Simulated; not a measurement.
# AlHCl radical (SMILES [AlH][Cl]): functionals against CCSD(T) at one geometry

Aim: energy, forces and dipole at a structure displaced at random from a GFN2-xTB minimum, from CCSD(T) and from density functionals.

The runs use an electronic-structure code, Gaussian basis; single points in def2-TZVPP.

Correlated methods freeze the cores. Orbitals are unrestricted.

## 1. Where the work starts

SMILES `[AlH][Cl]`, 3 atoms, charge 0, spin multiplicity 2.

Atoms are counted from 1 here; the program's logs count them from 0.

Bond lengths: Al1–Cl2 1.896 Å, Al1–H3 1.400 Å. Angles: Cl2–Al1–H3 134.1°.

Coordinates:

```
atom    x (Å)    y (Å)    z (Å)
 Al1  -0.2148  -0.5584  -0.1882
 Cl2   1.3076  -0.0679   0.8300
  H3  -1.3190   0.1421  -0.6888
```

## 2. CCSD(T)/def2-TZVPP

The input, run/in.yaml:

```yaml
crystal:
  periodic: [false, false, false]
  atoms:
    - {symbol: Al, position_ang: [-0.214800, -0.558400, -0.188200]}
    - {symbol: Cl, position_ang: [1.307600, -0.067900, 0.830000]}
    - {symbol: H, position_ang: [-1.319000, 0.142100, -0.688800]}
basis:
  gaussian: {orbitals: def2-TZVPP}
magnetization: {spin_polarized: true, initial_magnetization: 1}
correlation: {method: ccsd_t}
scf: {omitted_lower_state_checks: [cluster_reference]}
output: {forces: true}
```

The command line of these runs was not kept.

Standard output, cut to the lines that bear on the results:

```text
Functional definition: HF
  name "HF"
  cite "Fock, Z. Phys. 61, 126 (1930) doi:10.1007/BF01340294"
  parent pbe
[...]
582 factors; integrals over basis functions are off by at most 9.3e-4 eV
[...]
mean field -19102.93425523 eV, -702.0198854459 hartree, gradient 7.2e-6 eV, S^2 0.753143; 0 other end points of the search recorded, 0 dependent functions left out
10 core orbitals not correlated: weight in the atoms' cores, before any rotation towards them, 1.000 or more for the frozen orbitals, at most 0.000 for the correlated occupied ones
reference -19102.93425523 eV, -702.0198854459 hartree; 6, 5 occupied and 82, 83 virtual orbitals, 582 factors
second order -6.69380808 eV of doubles, -0.00000000 eV of singles
cycle   1  -7.20661064 eV  change   -5.1e-1 eV  update   5.3e-2
[...]
cycle  13  -7.41460725 eV  change    2.3e-7 eV  update   4.9e-7
perturbative correction -0.27907428 eV, -0.0102557906 hartree
[...]
Total energy: -19110.62793677 eV, -702.3026230273 hartree
Atom 0 at    -0.214800    -0.558400    -0.188200 Å, force    -1.538566    -4.149345    -1.851924 eV/Å
Atom 1 at     1.307600    -0.067900     0.830000 Å, force     4.247349     1.815095     2.941279 eV/Å
Atom 2 at    -1.319000     0.142100    -0.688800 Å, force    -2.708784     2.334250    -1.089355 eV/Å
Dipole moment:    -0.054989     0.117185    -0.006393 e Å
Checks for a lower state left out: cluster_reference
```

It took 10 s on 4 threads, shared host; peak memory 0.8 GiB.

## 3. PBE0-D4/def2-TZVPP

Changes to run/in.yaml since step 2:

```diff
@@ -9,4 +9,3 @@
 magnetization: {spin_polarized: true, initial_magnetization: 1}
-correlation: {method: ccsd_t}
-scf: {omitted_lower_state_checks: [cluster_reference]}
-output: {forces: true}
+hamiltonian: {xc: pbe0, dispersion: d4}
+output: {forces: true, orbitals: {seedname: orbitals}}
```

The log in run was not kept; the run's report gives a total energy of -19128.717058 eV.

Run time: 1.3 s. Hardware: 4 threads, shared host; peak memory 0.17 GiB.

## 4. wB97M-V/def2-TZVPP

Changes to run/in.yaml since step 3:

```diff
@@ -9,3 +9,3 @@
 magnetization: {spin_polarized: true, initial_magnetization: 1}
-hamiltonian: {xc: pbe0, dispersion: d4}
-output: {forces: true, orbitals: {seedname: orbitals}}
+hamiltonian: {xc: {name: wB97M-V}}
+output: {forces: true}
```

The log in run was not kept; the run's report gives a total energy of -19134.694539 eV.

Wall time 2.7 s (4 threads, shared host); peak memory 0.26 GiB.

## 5. r2SCAN-D4/def2-TZVPP

Changes to run/in.yaml since step 4:

```diff
@@ -9,3 +9,3 @@
 magnetization: {spin_polarized: true, initial_magnetization: 1}
-hamiltonian: {xc: {name: wB97M-V}}
+hamiltonian: {xc: r2scan, dispersion: d4}
 output: {forces: true}
```

The log in run was not kept; the run's report gives a total energy of -19134.395938 eV.

Run time: 1.6 s. Hardware: 4 threads, shared host; peak memory 0.15 GiB.

## 6. PBE-D4/def2-TZVPP

Changes to run/in.yaml since step 5:

```diff
@@ -9,3 +9,3 @@
 magnetization: {spin_polarized: true, initial_magnetization: 1}
-hamiltonian: {xc: r2scan, dispersion: d4}
+hamiltonian: {xc: pbe, dispersion: d4}
 output: {forces: true}
```

The log in run was not kept; the run's report gives a total energy of -19127.004598 eV.

It took 0.65 s on 4 threads, shared host; peak memory 0.12 GiB.

## 7. BHLYP-D4/def2-TZVPP

Changes to run/in.yaml since step 6:

```diff
@@ -9,3 +9,3 @@
 magnetization: {spin_polarized: true, initial_magnetization: 1}
-hamiltonian: {xc: pbe, dispersion: d4}
+hamiltonian: {xc: {name: BHLYP}, dispersion: d4}
 output: {forces: true}
```

Standard output, cut to the lines that bear on the results:

```text
Functional definition: BHLYP
  name "BHLYP"
  cite "Becke, J. Chem. Phys. 98, 1372 (1993) doi:10.1063/1.464304"
  cite "Becke, Phys. Rev. A 38, 3098 (1988) doi:10.1103/PhysRevA.38.3098"
  cite "Lee, Yang & Parr, Phys. Rev. B 37, 785 (1988) doi:10.1103/PhysRevB.37.785"
[...]
708 factors; their error is unknown
[...]
mean field -19136.07084151 eV, -703.2376325308 hartree, gradient 4.2e-5 eV, S^2 0.752171; 0 other end points of the search recorded, 0 dependent functions left out
[...]
reference -19136.07097745 eV, -703.2376375266 hartree; 16, 15 occupied and 82, 83 virtual orbitals, 708 factors
Total energy: -19136.14551289 eV, -703.2403766534 hartree
Atom 0 at    -0.214800    -0.558400    -0.188200 Å, force    -1.425177    -4.033412    -1.758205 eV/Å
Atom 1 at     1.307600    -0.067900     0.830000 Å, force     4.003102     1.755644     2.782257 eV/Å
Atom 2 at    -1.319000     0.142100    -0.688800 Å, force    -2.577925     2.277768    -1.024052 eV/Å
Dipole moment:    -0.071982     0.099455    -0.020518 e Å
```

Wall time 0.8 s (4 threads, shared host); peak memory 0.17 GiB.

## 8. wB97X-V/def2-TZVPP

Changes to run/in.yaml since step 7:

```diff
@@ -9,3 +9,3 @@
 magnetization: {spin_polarized: true, initial_magnetization: 1}
-hamiltonian: {xc: {name: BHLYP}, dispersion: d4}
+hamiltonian: {xc: {name: wB97X-V}}
 output: {forces: true}
```

The log in run was not kept; the run's report gives a total energy of -19132.841317 eV.

Run time: 2.3 s. Hardware: 4 threads, shared host; peak memory 0.24 GiB.

## 9. The levels compared

```
   method  RMS force component (eV/Å)  RMS error against CCSD(T) (eV/Å)  angle to CCSD(T) forces (°)  dipole (D)
  CCSD(T)                       2.728                         reference                    reference        0.62
  PBE0-D4                       2.639                             0.132                          2.1        0.62
  wB97M-V                       2.653                             0.077                          0.4        0.51
r2SCAN-D4                       2.658                             0.102                          1.6        0.59
   PBE-D4                       2.718                             0.078                          1.6        0.60
 BHLYP-D4                       2.606                             0.128                          0.9        0.60
  wB97X-V                       2.664                             0.098                          1.6        0.64
```

Energy less the free neutral atoms in their ground states at the same level (atoms from separate runs):

Differences are taken before rounding.

```
      method                    rung  energy less atoms (kcal/mol)  from CCSD(T) (kcal/mol)
      PBE-D4                     GGA                        -137.3                     -4.3
   r2SCAN-D4                meta-GGA                        -143.5                    -10.5
     PBE0-D4                  hybrid                        -138.0                     -5.1
    BHLYP-D4                  hybrid                        -135.9                     -2.9
     wB97X-V  range-separated hybrid                        -139.4                     -6.4
     wB97M-V  range-separated hybrid                        -138.3                     -5.3
Hartree-Fock            wavefunction                        -105.9                    +27.0
         MP2            wavefunction                        -138.5                     -5.6
        CCSD            wavefunction                        -130.8                     +2.1
     CCSD(T)            wavefunction                        -133.0                        0
```

What each level took, beside its miss in the forces (shared host):

```
   method    time  RMS force error (eV/Å)
  CCSD(T)    10 s                       0
  PBE0-D4   1.3 s                   0.132
  wB97M-V   2.7 s                   0.077
r2SCAN-D4   1.6 s                   0.102
   PBE-D4  0.65 s                   0.078
 BHLYP-D4   0.8 s                   0.128
  wB97X-V   2.3 s                   0.098
```

## 10. What came out

```
                                  quantity                                                                                            value
energy less free atoms, CCSD(T)/def2-TZVPP                                                                                  -133.0 kcal/mol
                       RMS force component                                                             2.606 to 2.728 eV/Å over the methods
                           RMS force error  PBE0-D4 0.132, wB97M-V 0.077, r2SCAN-D4 0.102, PBE-D4 0.078, BHLYP-D4 0.128, wB97X-V 0.098 eV/Å
                    HOMO and LUMO, PBE0-D4                                                                               -5.03 and -1.63 eV
                             T1 diagnostic                                                                                            0.011
```

**Reading.** Against CCSD(T) the functionals' energies less atoms differ by -10.5 to -2.9 kcal/mol, PBE-D4 by -4.3 kcal/mol. A larger basis would deepen the CCSD(T) value, while the functionals are nearly converged already, so the order here is not reliable. For forces wB97M-V does best and PBE0-D4 worst. Frozen-core CCSD(T) forces in triple zeta carry basis errors of their own, and this is one geometry, so small gaps rank nothing.
